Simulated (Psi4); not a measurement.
**CH2N2 (SMILES N#CN): B3LYP/6-31G(d) (spherical functions)**

What is the vertical singlet–triplet gap of CH2N2 at B3LYP/6-31G* (spherical functions)? 

The calculation is run with Psi4 1.11.

**What was measured.**

NIST CCCBDB quotes, for the gas: dipole moment 4.32 D.

The runs below are set against these values where they give the same quantity.

**1. The molecule**

CH2N2: 5 atoms, total charge 0, spin state singlet. SMILES: `N#CN`. The coordinates come from a PBE0-D4/def2-TZVP relaxation.

Bond lengths: N1–C2 1.154 Å, C2–N3 1.335 Å, N3–H4 1.009 Å, N3–H5 1.009 Å. Angles: N1–C2–N3 177.4°, C2–N3–H4 115.2°, C2–N3–H5 115.2°, H4–N3–H5 113.6°.

**2. A single-point energy at B3LYP/6-31G(d) (spherical functions)**

Contents of ch2n2.xyz:

```xyz
5
CH2N2
N      0.447810    -1.270520     1.345510
C      0.216740    -0.523780     0.496350
N     -0.007960     0.313840    -0.518670
H     -0.900000     0.205110    -0.976640
H      0.243420     1.275350    -0.346570
```

Contents of run.py:

```python
import numpy as np
from ase.calculators.psi4 import Psi4
from ase.io import read

mol = read('ch2n2.xyz')
calc = Psi4(atoms=mol, method='b3lyp', basis='6-31G*', memory='2200MB', num_threads=1, charge=0, multiplicity=1, label='psi4-calc')
calc.psi4.set_options({'puream': True, 'e_convergence': 1e-09, 'd_convergence': 1e-08, 'scf_type': 'pk', 'dft_radial_points': 99, 'dft_spherical_points': 590})
mol.calc = calc

print(f'energy: {mol.get_potential_energy():.6f} eV')
```

Command:

```bash
$ python run.py
```

psi4-calc.dat:

```text
[...]
  Running in c1 symmetry.
[...]
  Nuclear repulsion =   59.596520300164052
[...]
  Multiplicity = 1
[...]
  Nalpha       = 11
  Nbeta        = 11
[...]
    Number of basis functions: 46
[...]
   @RKS iter   1:  -148.53694762383284   -2.21922e-01   1.55979e-02 ADIIS/DIIS
[...]
   @RKS iter  11:  -148.77582719753002   -8.52651e-14   5.31014e-09 DIIS
[...]
    Orbital Energies [Eh]
    ---------------------
    Doubly Occupied:
       1A    -14.389859     2A    -14.318840     3A    -10.245756
       4A     -0.969177     5A     -0.881970     6A     -0.603631
       7A     -0.565958     8A     -0.400686     9A     -0.351729
      10A     -0.329170    11A     -0.271206
[...]
  @RKS Final Energy:  -148.77582719753002
   => Energetics <=
    Nuclear Repulsion Energy =             59.5965203001640518
    One-Electron Energy =                -318.4776085955998042
    Two-Electron Energy =                 126.2541497842236282
    DFT Exchange-Correlation Energy =     -16.1488886863179140
    Empirical Dispersion Energy =           0.0000000000000000
    VV10 Nonlocal Energy =                  0.0000000000000000
    Total Energy =                       -148.7758271975300488
[...]
 Multipole Moments:
 ------------------------------------------------------------------------------------
     Multipole            Electronic (a.u.)      Nuclear  (a.u.)        Total (a.u.)
 ------------------------------------------------------------------------------------
 L = 1.  Multiply by 2.5417464519 to convert [e a0] to [Debye]
 Dipole X            :          0.3126268           -0.9770188           -0.6643920
 Dipole Y            :         -0.8942699            2.1997462            1.3054763
 Dipole Z            :          0.9516597           -1.9634884           -1.0118287
 Magnitude           :                                                    1.7803040
[...]
```

On the terminal:

```text
energy: -4048.396465 eV
```

It took 8.4 s on 1 thread of Intel Xeon Platinum 8259CL at 2.50GHz (Skylake/Cascade Lake), shared host; peak memory 0.59 GiB.

**3. The triplet: energy and gradient at UB3LYP/6-31G(d) (spherical functions)**

Contents of input.json:

```json
{
 "schema_name": "qcschema_input",
 "schema_version": 1,
 "molecule": {
  "schema_name": "qcschema_molecule",
  "schema_version": 2,
  "symbols": ["N", "C", "N", "H", "H"],
  "geometry": [0.84623826, -2.40093484, 2.5426454, 0.40957924, -0.98980075, 0.93796556, -0.01504222, 0.59307165, -0.98014425, -1.70075351, 0.38760173, -1.84558212, 0.45999713, 2.41006221, -0.65492238],
  "molecular_charge": 0,
  "molecular_multiplicity": 3,
  "fix_symmetry": "c1"
 },
 "driver": "gradient",
 "model": {
  "method": "b3lyp",
  "basis": "6-31G*"
 },
 "keywords": {
  "reference": "uks",
  "puream": true,
  "e_convergence": 1e-09,
  "d_convergence": 1e-08,
  "scf_type": "pk",
  "dft_radial_points": 99,
  "dft_spherical_points": 590,
  "maxiter": 100,
  "scf_properties": ["QUADRUPOLE", "DIPOLE", "MULLIKEN_CHARGES"]
 }
}
```

Command:

```bash
$ psi4 --qcschema input.json -n 1 --memory 2200MB
```

stdout:

```text
[...]
  Running in c1 symmetry.
[...]
  Nuclear repulsion =   59.596520266627017
[...]
  Multiplicity = 3
[...]
  Nalpha       = 12
  Nbeta        = 10
[...]
    Number of basis functions: 46
[...]
   @UKS iter   1:  -148.29543640989374    1.95894e-02   1.41844e-02 DIIS/ADIIS
[...]
   @UKS iter  22:  -148.54624457795015    2.57501e-11   5.48368e-09 DIIS
[...]
   @S^2 Observed:                2.008745697E+00
[...]
  @UKS Final Energy:  -148.54624457795015
   => Energetics <=
    Nuclear Repulsion Energy =             59.5965202666270173
    One-Electron Energy =                -318.0280189137614002
    Two-Electron Energy =                 126.0476689169157822
    DFT Exchange-Correlation Energy =     -16.1624148477315153
    Empirical Dispersion Energy =           0.0000000000000000
    VV10 Nonlocal Energy =                  0.0000000000000000
    Total Energy =                       -148.5462445779501479
[...]
 Multipole Moments:
 ------------------------------------------------------------------------------------
     Multipole            Electronic (a.u.)      Nuclear  (a.u.)        Total (a.u.)
 ------------------------------------------------------------------------------------
 L = 1.  Multiply by 2.5417464519 to convert [e a0] to [Debye]
 Dipole X            :          0.4221125           -0.9770188           -0.5549063
 Dipole Y            :         -0.9747337            2.1997462            1.2250125
 Dipole Z            :          0.8896420           -1.9634884           -1.0738464
 Magnitude           :                                                    1.7209656
 L = 2.  Multiply by 1.3450342976 to convert [e a0^2] to [Debye ang]
 Quadrupole XX       :        -18.9892453            6.9188388          -12.0704065
 Quadrupole XY       :         10.9288755          -11.3142291           -0.3853536
[...]
  Mulliken Charges: (a.u.)
   Center  Symbol    Alpha    Beta     Spin     Total
       1     N     4.15976  3.12639  1.03337 -0.28615
       2     C     3.11978  2.66452  0.45525  0.21570
       3     N     3.95583  3.62166  0.33417 -0.57749
       4     H     0.38231  0.29371  0.08859  0.32398
       5     H     0.38233  0.29371  0.08862  0.32395
   Total alpha = 12.00000, Total beta = 10.00000, Total charge =  0.00000
[...]
  -Total Gradient:
     Atom            X                  Y                   Z
    ------   -----------------  -----------------  -----------------
       1       -0.053624776038     0.177279556018    -0.203851504056
       2        0.049209487284    -0.195574343809     0.242960572895
       3       -0.009621179894     0.058480221402    -0.081902748138
       4        0.022233184350    -0.005852691488     0.029780436816
       5       -0.008196669702    -0.034333129775     0.013013817875
[...]
```

The result, in JSON:

```text
{
 "driver": "gradient",
 "model": {
  "method": "b3lyp",
  "basis": "6-31G*"
 },
 "success": true,
 "return_result": [-0.053624776037913754, 0.17727955601781004, -0.20385150405551689, 0.0492094872835082, -0.19557434380920577, 0.24296057289507353, -0.009621179893694529, 0.05848022140220134, -0.08190274813785658, 0.02223318434966093, -0.0058526914883937145, 0.029780436816115544, -0.008196669702158647, -0.03433312977479236, 0.013013817875088186],
 "properties": {
  "calcinfo_nbasis": 46,
  "calcinfo_nmo": 46,
  "calcinfo_nalpha": 12,
  "calcinfo_nbeta": 10,
  "calcinfo_natom": 5,
  "nuclear_repulsion_energy": 59.59652026662702,
  "return_energy": -148.54624457795015,
  "return_gradient": [-0.053624776037913754, 0.17727955601781004, -0.20385150405551689, 0.0492094872835082, -0.19557434380920577, 0.24296057289507353, -0.009621179893694529, 0.05848022140220134, -0.08190274813785658, 0.02223318434966093, -0.0058526914883937145, 0.029780436816115544, -0.008196669702158647, -0.03433312977479236, 0.013013817875088186],
  "scf_one_electron_energy": -318.0280189137614,
  "scf_two_electron_energy": 126.04766891691578,
  "scf_xc_energy": -16.162414847731515,
  "scf_dipole_moment": [-0.554906260983136, 1.2250125016534448, -1.0738463901885302],
  "scf_total_energy": -148.54624457795015,
  "scf_total_gradient": [-0.053624776037913754, 0.17727955601781004, -0.20385150405551689, 0.0492094872835082, -0.19557434380920577, 0.24296057289507353, -0.009621179893694529, 0.05848022140220134, -0.08190274813785658, 0.02223318434966093, -0.0058526914883937145, 0.029780436816115544, -0.008196669702158647, -0.03433312977479236, 0.013013817875088186],
  "scf_iterations": 22
 }
}
```

It took 25 s on 1 thread of Intel Xeon Platinum 8259CL at 2.50GHz (Skylake/Cascade Lake), shared host; peak memory 0.58 GiB.

**4. Summary of results**

At B3LYP/6-31G* (spherical functions):

| quantity | value |
| --- | --- |
| singlet: total energy | -148.77583 Eh |
| singlet: dipole moment | 4.53 D |
| singlet: HOMO energy | -7.38 eV |
| singlet: LUMO energy | 1.06 eV |
| singlet: HOMO–LUMO gap | 8.44 eV |
| triplet: total energy | -148.54624 Eh |
| triplet: dipole moment | 4.37 D |
| triplet: HOMO energy (highest over α and β) | -1.25 eV |
| triplet: ⟨S²⟩ | 2.009 |
| triplet: largest force on an atom | 16.237 eV/Å |
| vertical energy of the triplet above the singlet | 6.247 eV |

What this shows: At this shape the triplet lies 6.25 eV (603 kJ/mol) above the singlet. At B3LYP/6-31G*: The measured dipole moment is 4.32 D (NIST CCCBDB); the computed value is 0.21 D (5 %) too high.
